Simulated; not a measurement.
Question: K2S (anti-fluorite, Fm-3m) is relaxed with PBE (plane waves, PAW). What lattice parameters of the conventional cell result?

Answer: a = 7.462 Å.

Question: Is it a metal or does it have a gap at this level?

Answer: A gap of 2.32 eV, indirect.

Measured, for comparison: a (Å) 7.391 [temperature not stated; as given in Syrotyuk, Shved, Condensed Matter Physics (2015), arXiv:1510.06546] against 7.462. The calculation is for a static lattice.

Symmetry was held in the PBE relaxation.

Potentials: the later of the program's two PAW sets.
